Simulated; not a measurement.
bcc Na

The numbers are results of r²SCAN (plane waves, PAW), not measurements.

Run with plane-wave cutoff 600 eV, 22×22×22 k mesh, Fermi–Dirac smearing 0.098 eV (set by the program), scalar-relativistic PAW data made under PBE.

Cell: measured lattice: a = 4.287 Å, b = 4.287 Å, c = 4.287 Å, α = 90.00°, β = 90.00°, γ = 90.00°.

```
Property                                          Value
---------------------------------------------  --------
elastic constant C11                           7.57 GPa
elastic constant C12                           5.95 GPa
elastic constant C44                           6.00 GPa
Voigt–Reuss–Hill bulk modulus                  6.49 GPa
Voigt–Reuss–Hill shear modulus (Hill average)  2.80 GPa
Young modulus                                   7.3 GPa
Poisson ratio                                     0.311
```

Measured, for comparison: elastic constant C11 8.2 GPa, elastic constant C12 6.7 GPa, elastic constant C44 5.53 GPa (temperature not stated, not corrected to a static lattice; as tabulated in arXiv:1601.06701). Computed (rounded) less measured: elastic constant C11 -8 %, elastic constant C12 -11 %, elastic constant C44 +8 %. A static lattice is as a rule a little smaller and stiffer than an uncorrected measurement, which narrows the difference in the elastic constant C44 and would widen misses of the other sign.

Note: the cell isn't this level's own, so it is under some stress, which shifts stiffness and frequencies.

Elastic constants are with the ions relaxed.

Cost on a shared machine: around 11 core-minutes (rough).
